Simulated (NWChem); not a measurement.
# C4H4O (furan): SVWN5/def2-TZVP

Wanted: energy and forces of C4H4O (furan). 

The calculation is run with NWChem 7.3.0.

**The experiment to reproduce.**

From NIST CCCBDB, for the gas: dipole moment 0.66 D.

How close the calculation comes is told below.

## 1. Starting point

C4H4O has 9 atoms, charge 0, and is taken as a singlet. As SMILES, `c1ccoc1`. The shape is that of a PBE0-D4/def2-TZVP optimisation.

Bond lengths: C1–C2 1.427 Å, C2–C3 1.353 Å, C3–O4 1.351 Å, C1–C5 1.353 Å, O4–C5 1.351 Å, C1–H6 1.078 Å, C2–H7 1.078 Å, C3–H8 1.077 Å, C5–H9 1.077 Å. Some angles: C1–C2–C3 106.0°, C2–C1–C5 106.0°, C2–C3–O4 110.5°, C3–O4–C5 107.0°, C1–C5–O4 110.5°, C1–C2–H7 127.6°, C3–C2–H7 126.5°, C2–C1–H6 127.6°, C5–C1–H6 126.5°, C2–C3–H8 133.4°.

## 2. Energy and forces at SVWN5/def2-TZVP

The input, c4h4o.nw:

```
start c4h4o
memory total 2200 mb
charge 0
geometry units au noautosym nocenter noautoz
  C      0.53120201     1.84701831    -0.15873699
  C      1.54504008    -0.47016386    -1.09528526
  C     -0.00094486    -2.31453656    -0.23168042
  O     -1.89161585    -1.31789500     1.16482718
  C     -1.54447316     1.21150342     1.19222821
  H      1.25402226     3.72861862    -0.45523502
  H      3.20176297    -0.72244230    -2.25406532
  H     -0.01247219    -4.33994502    -0.43595982
  H     -2.91509152     2.29034806     2.24178210
end
basis spherical bse
  * library def2-TZVP
end
dft
  xc slater vwn_5
  grid fine
  convergence energy 1e-08
  iterations 100
  mulliken
  noprint "final vectors analysis"
end
task dft gradient
```

The run is started by

```sh
nwchem c4h4o.nw > c4h4o.out
```

Output:

```text
Northwest Computational Chemistry Package (NWChem) 7.3.0
             --------------------------------------------------------

           Job information
           ---------------

    nwchem branch   = 7.3.0
    use scalapack   = T
    input           = c4h4o.nw
    prefix          = c4h4o.
    data base       = ./c4h4o.db
    status          = startup
    nproc           =        1

           Memory information
           ------------------

    heap     =     72089596 doubles =      550.0 Mbytes
    stack    =     72089601 doubles =      550.0 Mbytes
    global   =    144179200 doubles =     1100.0 Mbytes (distinct from heap & stack)
    total    =    288358397 doubles =     2200.0 Mbytes
    verify   = yes
    hardfail = no

           Directory information
           ---------------------

  0 permanent = .
  0 scratch   = .

                                NWChem Input Module
                                -------------------

                             Geometry "geometry" -> ""
                             -------------------------

 Output coordinates in a.u. (scale by  1.000000000 to convert to a.u.)

  No.       Tag          Charge          X              Y              Z
 ---- ---------------- ---------- -------------- -------------- --------------
    1 C                    6.0000     0.53120201     1.84701831    -0.15873699
    2 C                    6.0000     1.54504008    -0.47016386    -1.09528526
    3 C                    6.0000    -0.00094486    -2.31453656    -0.23168042
    4 O                    8.0000    -1.89161585    -1.31789500     1.16482718
    5 C                    6.0000    -1.54447316     1.21150342     1.19222821
    6 H                    1.0000     1.25402226     3.72861862    -0.45523502
    7 H                    1.0000     3.20176297    -0.72244230    -2.25406532
    8 H                    1.0000    -0.01247219    -4.33994502    -0.43595982
    9 H                    1.0000    -2.91509152     2.29034806     2.24178210

      Atomic Mass
      -----------

      C                 12.000000
      O                 15.994910
      H                  1.007825

 Effective nuclear repulsion energy (a.u.)     161.7916440321

            Nuclear Dipole moment (a.u.)
            ----------------------------
        X                 Y               Z
 ---------------- ---------------- ----------------
   -10.4197608600    -7.9436527800     6.6542926200

            XYZ format geometry
            -------------------
     9
 geometry
 C                     0.28110002     0.97740007    -0.08400000
 C                     0.81760006    -0.24880002    -0.57960004
 C                    -0.00050000    -1.22480009    -0.12260001
 O                    -1.00100007    -0.69740005     0.61640004
 C                    -0.81730006     0.64110005     0.63090004
 H                     0.66360005     1.97310014    -0.24090002
 H                     1.69430012    -0.38230003    -1.19280009
 H                    -0.00660000    -2.29660017    -0.23070002
 H                    -1.54260011     1.21200009     1.18630008

 ==============================================================================
                                internuclear distances
 ------------------------------------------------------------------------------
       center one      |      center two      | atomic units |       a.u.
 ------------------------------------------------------------------------------
    2 C                |   1 C                |     2.69710  |     2.69710
    3 C                |   2 C                |     2.55687  |     2.55687
    4 O                |   3 C                |     2.55307  |     2.55307
    5 C                |   1 C                |     2.55684  |     2.55684
    5 C                |   4 O                |     2.55326  |     2.55326
    6 H                |   1 C                |     2.03735  |     2.03735
    7 H                |   2 C                |     2.03744  |     2.03744
    8 H                |   3 C                |     2.03572  |     2.03572
    9 H                |   5 C                |     2.03570  |     2.03570
 ------------------------------------------------------------------------------
                         number of included internuclear distances:          9
 ==============================================================================

 ==============================================================================
                                 internuclear angles
 ------------------------------------------------------------------------------
        center 1       |       center 2       |       center 3       |  degrees
 ------------------------------------------------------------------------------
    2 C                |   1 C                |   5 C                |   105.97
    2 C                |   1 C                |   6 H                |   127.56
    5 C                |   1 C                |   6 H                |   126.47
    1 C                |   2 C                |   3 C                |   105.97
    1 C                |   2 C                |   7 H                |   127.56
    3 C                |   2 C                |   7 H                |   126.47
    2 C                |   3 C                |   4 O                |   110.54
    2 C                |   3 C                |   8 H                |   133.41
    4 O                |   3 C                |   8 H                |   116.05
    3 C                |   4 O                |   5 C                |   106.97
    1 C                |   5 C                |   4 O                |   110.54
    1 C                |   5 C                |   9 H                |   133.42
    4 O                |   5 C                |   9 H                |   116.04
 ------------------------------------------------------------------------------
                            number of included internuclear angles:         13
 ==============================================================================

 Summary of "ao basis" -> "" (spherical)
 ------------------------------------------------------------------------------
       Tag                 Description            Shells   Functions and Types
 ---------------- ------------------------------  ------  ---------------------
 *                         def2-TZVP                  on all atoms

                                 NWChem DFT Module
                                 -----------------

                      Basis "ao basis" -> "ao basis" (spherical)
                      -----
  [basis functions not shown]

 Summary of "ao basis" -> "ao basis" (spherical)
 ------------------------------------------------------------------------------
       Tag                 Description            Shells   Functions and Types
 ---------------- ------------------------------  ------  ---------------------
 C                         def2-TZVP                11       31   5s3p2d1f
 O                         def2-TZVP                11       31   5s3p2d1f
 H                         def2-TZVP                 4        6   3s1p

 Summary of "ao basis" -> "ao basis" (spherical)
 ------------------------------------------------------------------------------
       Tag                 Description            Shells   Functions and Types
 ---------------- ------------------------------  ------  ---------------------
 C                         def2-TZVP                11       31   5s3p2d1f
 O                         def2-TZVP                11       31   5s3p2d1f
 H                         def2-TZVP                 4        6   3s1p

  Caching 1-el integrals
  itol2e modified to match energy
  convergence criterion.
  tol_rho modified to match energy
  convergence criterion.

            General Information
            -------------------
          SCF calculation type: DFT
          Wavefunction type:  closed shell.
          No. of atoms     :     9
          No. of electrons :    36
           Alpha electrons :    18
            Beta electrons :    18
          Charge           :     0
          Spin multiplicity:     1
          Use of symmetry is: off; symmetry adaption is: off
          Maximum number of iterations: 100
          AO basis - number of functions:   179
                     number of shells:    71
          Convergence on energy requested:  1.00D-08
          Convergence on density requested:  1.00D-05
          Convergence on gradient requested:  5.00D-04

              XC Information
              --------------
                        Slater Exchange Functional  1.000 local
                      VWN V Correlation Functional  1.000 local

             Grid Information
             ----------------
          Grid used for XC integration:  fine
          Radial quadrature: Mura-Knowles
          Angular quadrature: Lebedev.
          Tag              B.-S. Rad. Rad. Pts. Rad. Cut. Ang. Pts.
          ---              ---------- --------- --------- ---------
          C                   0.70       70          11.0       590
          O                   0.60       70          10.0       590
          H                   0.35       60          12.0       590
          Grid pruning is: on
          Number of quadrature shells:   590
          Spatial weights used:  Erf1

          Convergence Information
          -----------------------
          Convergence aids based upon iterative change in
          total energy or number of iterations.
          Levelshifting, if invoked, occurs when the
          HOMO/LUMO gap drops below (HL_TOL):  1.00D-02
          DIIS, if invoked, will attempt to extrapolate
          using up to (NFOCK): 10 stored Fock matrices.

                    Damping( 0%)  Levelshifting(0.5)       DIIS
                  --------------- ------------------- ---------------
          dE  on:    start            ASAP                start
          dE off:    2 iters        100 iters           100 iters

      Screening Tolerance Information
      -------------------------------
          Density screening/tol_rho:  1.00D-11
          AO Gaussian exp screening on grid/accAOfunc:  18
          CD Gaussian exp screening on grid/accCDfunc:  20
          XC Gaussian exp screening on grid/accXCfunc:  20
          Schwarz screening/accCoul:  1.00D-09

      Superposition of Atomic Density Guess
      -------------------------------------

 Sum of atomic energies:        -227.46885685

      Non-variational initial energy
      ------------------------------

 Total energy =    -230.808311
 1-e energy   =    -627.353445
 2-e energy   =     234.753490
 HOMO         =      -0.242934
 LUMO         =       0.022145

   Time after variat. SCF:      2.0

     ---------------------------------------------
      Total Density - Mulliken Population Analysis
     ---------------------------------------------

    Atom       Charge   Shell Charges
 -----------   ------   -------------------------------------------------------
    1 C    6     6.31   0.86  1.12  0.57  0.59  0.08  1.27  1.36  0.37  0.02  0.05  0.01
    2 C    6     6.31   0.86  1.12  0.57  0.59  0.08  1.27  1.36  0.37  0.02  0.05  0.01
    3 C    6     5.86   0.86  1.12  0.56  0.58  0.11  1.11  1.11  0.30  0.03  0.07  0.01
    4 O    8     8.34   0.79  1.18  0.58  0.94  0.24  1.87  2.06  0.63  0.00  0.04  0.00
    5 C    6     5.86   0.86  1.12  0.56  0.58  0.11  1.11  1.11  0.30  0.03  0.07  0.01
    6 H    1     0.82   0.24  0.45  0.12  0.02
    7 H    1     0.82   0.24  0.45  0.12  0.02
    8 H    1     0.83   0.24  0.45  0.12  0.02
    9 H    1     0.83   0.24  0.45  0.12  0.02
   Time prior to 1st pass:      2.0

 Grid_pts file          = ./c4h4o.gridpts.0
 Record size in doubles =  12289        No. of grid_pts per rec  =   3070
 Max. records in memory =    126        Max. recs in file   = *********

           Memory utilization after 1st SCF pass:
           Heap Space remaining (MW):       36.86            36858324
          Stack Space remaining (MW):       72.09            72088452

   convergence    iter        energy       DeltaE   RMS-Dens  Diis-err    time
 ---------------- ----- ----------------- --------- --------- ---------  ------
 d= 0,ls=0.0,diis     1   -228.0838539227 -3.90D+02  4.04D-03  1.89D+00    11.6
 d= 0,ls=0.0,diis     2   -228.1086556506 -2.48D-02  3.51D-03  5.08D-01    21.3
 d= 0,ls=0.0,diis     3   -228.0707825555  3.79D-02  2.32D-03  8.05D-01    30.4
 d= 0,ls=0.0,diis     4   -228.1618717222 -9.11D-02  5.65D-04  1.84D-02    39.8
 d= 0,ls=0.0,diis     5   -228.1634222752 -1.55D-03  2.00D-04  8.21D-03    49.6
  Resetting Diis
 d= 0,ls=0.0,diis     6   -228.1641953355 -7.73D-04  4.62D-05  1.10D-04    59.5
 d= 0,ls=0.0,diis     7   -228.1642060419 -1.07D-05  3.98D-05  2.58D-05    69.0
 d= 0,ls=0.0,diis     8   -228.1642003233  5.72D-06  2.65D-05  7.77D-05    78.7
 d= 0,ls=0.0,diis     9   -228.1642085979 -8.27D-06  6.25D-06  6.07D-06    88.3
 d= 0,ls=0.0,diis    10   -228.1642092147 -6.17D-07  1.18D-06  9.96D-08    98.5
 d= 0,ls=0.0,diis    11   -228.1642092274 -1.27D-08  2.02D-07  6.57D-09   109.0
 d= 0,ls=0.0,diis    12   -228.1642092281 -7.59D-10  3.21D-08  9.81D-11   119.7

         Total DFT energy =     -228.164209228142
      One electron energy =     -631.086419762870
           Coulomb energy =      270.865993143914
    Exchange-Corr. energy =      -29.735426641317
 Nuclear repulsion energy =      161.791644032132

 Numeric. integr. density =       35.999999298076

     Total iterative time =    117.6s

     ---------------------------------------------
      Total Density - Mulliken Population Analysis
     ---------------------------------------------

    Atom       Charge   Shell Charges
 -----------   ------   -------------------------------------------------------
    1 C    6     6.20   0.84  1.13  0.53  0.65  0.11  1.37  1.13  0.38  0.02  0.05  0.01
    2 C    6     6.20   0.84  1.13  0.53  0.65  0.11  1.37  1.13  0.38  0.02  0.05  0.01
    3 C    6     6.06   0.84  1.13  0.54  0.61  0.10  1.34  1.08  0.32  0.03  0.09  0.01
    4 O    8     8.12   0.78  1.19  0.59  0.91  0.29  1.91  1.81  0.59  0.00  0.04  0.00
    5 C    6     6.07   0.84  1.13  0.54  0.61  0.10  1.34  1.08  0.32  0.03  0.09  0.01
    6 H    1     0.85   0.26  0.47  0.09  0.02
    7 H    1     0.85   0.26  0.47  0.09  0.02
    8 H    1     0.83   0.26  0.47  0.08  0.02
    9 H    1     0.83   0.26  0.47  0.08  0.02

     -------------------------------------------
      Total Density - Lowdin Population Analysis
     -------------------------------------------

    Atom       Charge   Shell Charges
 -----------   ------   -------------------------------------------------------
    1 C    6     6.20   0.90  1.04  0.34  0.32  0.17  1.15  1.28  0.58  0.03  0.35  0.05
    2 C    6     6.20   0.90  1.04  0.34  0.32  0.17  1.15  1.28  0.58  0.03  0.35  0.05
    3 C    6     6.28   0.90  1.04  0.36  0.32  0.17  1.14  1.23  0.52  0.04  0.47  0.08
    4 O    8     7.62   0.86  1.09  0.50  0.50  0.26  1.74  1.75  0.78  0.00  0.13  0.01
    5 C    6     6.28   0.90  1.04  0.36  0.32  0.17  1.14  1.23  0.52  0.04  0.47  0.08
    6 H    1     0.85   0.24  0.38  0.16  0.06
    7 H    1     0.85   0.24  0.38  0.16  0.06
    8 H    1     0.86   0.25  0.39  0.17  0.06
    9 H    1     0.86   0.25  0.39  0.17  0.06

 center of mass
 --------------
 x =  -0.32849333 y =  -0.24740011 z =   0.20872932

 moments of inertia (a.u.)
 ------------------
         249.635450248465         -10.682232735794          88.421148820882
         -10.682232735794         192.753606671999         -12.399462518740
          88.421148820882         -12.399462518740         318.941950853957

     Multipole analysis of the density
     ---------------------------------

     L   x y z        total         alpha         beta         nuclear
     -   - - -        -----         -----         ----         -------
     0   0 0 0     -0.000000    -18.000000    -18.000000     36.000000

     1   1 0 0      0.160605      5.290183      5.290183    -10.419761
     1   0 1 0      0.110023      4.026838      4.026838     -7.943653
     1   0 0 1     -0.098256     -3.376274     -3.376274      6.654293

     2   2 0 0    -21.522038    -50.398915    -50.398915     79.275792
     2   1 1 0     -0.804184     -3.401325     -3.401325      5.998466
     2   1 0 1     -1.721032     25.964996     25.964996    -53.651024
     2   0 2 0    -18.892515    -67.018367    -67.018367    115.144219
     2   0 1 1      1.077722     -3.406612     -3.406612      7.890947
     2   0 0 2    -22.631907    -30.094885    -30.094885     37.557863

            General Information
            -------------------
          SCF calculation type: DFT
          Wavefunction type:  closed shell.
          No. of atoms     :     9
          No. of electrons :    36
           Alpha electrons :    18
            Beta electrons :    18
          Charge           :     0
          Spin multiplicity:     1
          Use of symmetry is: off; symmetry adaption is: off
          Maximum number of iterations: 100
          AO basis - number of functions:   179
                     number of shells:    71
          Convergence on energy requested:  1.00D-08
          Convergence on density requested:  1.00D-05
          Convergence on gradient requested:  5.00D-04

              XC Information
              --------------
                        Slater Exchange Functional  1.000 local
                      VWN V Correlation Functional  1.000 local

             Grid Information
             ----------------
          Grid used for XC integration:  fine
          Radial quadrature: Mura-Knowles
          Angular quadrature: Lebedev.
          Tag              B.-S. Rad. Rad. Pts. Rad. Cut. Ang. Pts.
          ---              ---------- --------- --------- ---------
          C                   0.70       70          11.0       590
          O                   0.60       70          10.0       590
          H                   0.35       60          12.0       590
          Grid pruning is: on
          Number of quadrature shells:   590
          Spatial weights used:  Erf1

          Convergence Information
          -----------------------
          Convergence aids based upon iterative change in
          total energy or number of iterations.
          Levelshifting, if invoked, occurs when the
          HOMO/LUMO gap drops below (HL_TOL):  1.00D-02
          DIIS, if invoked, will attempt to extrapolate
          using up to (NFOCK): 10 stored Fock matrices.

                    Damping( 0%)  Levelshifting(0.5)       DIIS
                  --------------- ------------------- ---------------
          dE  on:    start            ASAP                start
          dE off:    2 iters        100 iters           100 iters

      Screening Tolerance Information
      -------------------------------
          Density screening/tol_rho:  1.00D-11
          AO Gaussian exp screening on grid/accAOfunc:  18
          CD Gaussian exp screening on grid/accCDfunc:  20
          XC Gaussian exp screening on grid/accXCfunc:  20
          Schwarz screening/accCoul:  1.00D-09

                            NWChem DFT Gradient Module
                            --------------------------

  charge          =   0.00
  wavefunction    = closed shell

                         DFT ENERGY GRADIENTS

    atom               coordinates                        gradient
                 x          y          z           x          y          z
   1 C       0.531202   1.847018  -0.158737   -0.001049   0.009874   0.001835
   2 C       1.545040  -0.470164  -1.095285    0.005992  -0.006448  -0.004836
   3 C      -0.000945  -2.314537  -0.231680    0.002150  -0.004987  -0.001970
   4 O      -1.891616  -1.317895   1.164827   -0.001830  -0.001322   0.001148
   5 C      -1.544473   1.211503   1.192228   -0.002208   0.005003   0.001958
   6 H       1.254022   3.728619  -0.455235   -0.002537  -0.006256   0.001085
   7 H       3.201763  -0.722442  -2.254065   -0.005560   0.000691   0.003867
   8 H      -0.012472  -4.339945  -0.435960    0.000155   0.007132   0.000644
   9 H      -2.915092   2.290348   2.241782    0.004888  -0.003686  -0.003731

                 ----------------------------------------
                 |  Time  |  1-e(secs)   |  2-e(secs)   |
                 ----------------------------------------
                 |  CPU   |       0.05   |      42.78   |
                 ----------------------------------------
                 |  WALL  |       0.05   |      42.78   |
                 ----------------------------------------

 Task  times  cpu:      164.8s     wall:      164.8s
 Total times  cpu:      164.8s     wall:      164.8s
```

It took 2.8 min on 1 thread of Intel Xeon Platinum 8488C (Sapphire Rapids), shared host; peak memory 0.14 GiB.

## 3. What came out

At SVWN5/def2-TZVP:

| quantity | value |
| --- | --- |
| total energy | -228.16421 Eh |
| dipole moment | 0.55 D |
| largest force on an atom | 0.519 eV/Å |

**Reading.** The largest force is 0.52 eV/Å: the shape isn't a stationary point for this species at this level. Experiment gives 0.66 D for the dipole moment (NIST CCCBDB), so the computed value is 0.11 D (16 %) too low.
